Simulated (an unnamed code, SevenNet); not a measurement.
fcc Ag, lattice parameter a

Reference value: 4.062 Å (measured, static lattice: zero-point anharmonic expansion removed, our sources range from 4.056 to 4.063; as tabulated in Mejia-Rodriguez and Trickey (2018), arXiv:1807.09216).

Q: What do SevenNet-l3i5, PBE, PBEsol-D3(BJ), B3LYP (VWN-RPA form), Hartree–Fock give, and how far is each from the reference?

A: 
```csv
level (code),value (Å),error (%)
SevenNet-l3i5,4.165,+2.54
PBE (unnamed code),4.147,+2.09
PBEsol-D3(BJ) (unnamed code),3.994,-1.67
B3LYP (VWN-RPA form) (unnamed code),4.231,+4.16
Hartree–Fock (unnamed code),4.466,+9.95
```

Closest of the ranked levels: PBEsol-D3(BJ) (-1.67 %). Farthest off among them: Hartree–Fock (+9.95 %). Every ranked level misses the reference by more than 0.5 %. Even the nearest is off by 1.67 %.

B3LYP (VWN-RPA form), Hartree–Fock: the cell's volume is over a tenth larger than the measured one. The fcc structure was held, so this is the level's own overestimate. Cutoffs and k meshes differ between the levels. The unnamed code's density-functional and Hartree–Fock values are scalar-relativistic unless marked +SOC, with PAW data made under PBE.

Machine-learned potentials (SevenNet-l3i5) are trained on DFT data: a solid inside that data is no test of them.

Differences are worked out from the printed values.

The unnamed code is a first-principles code.
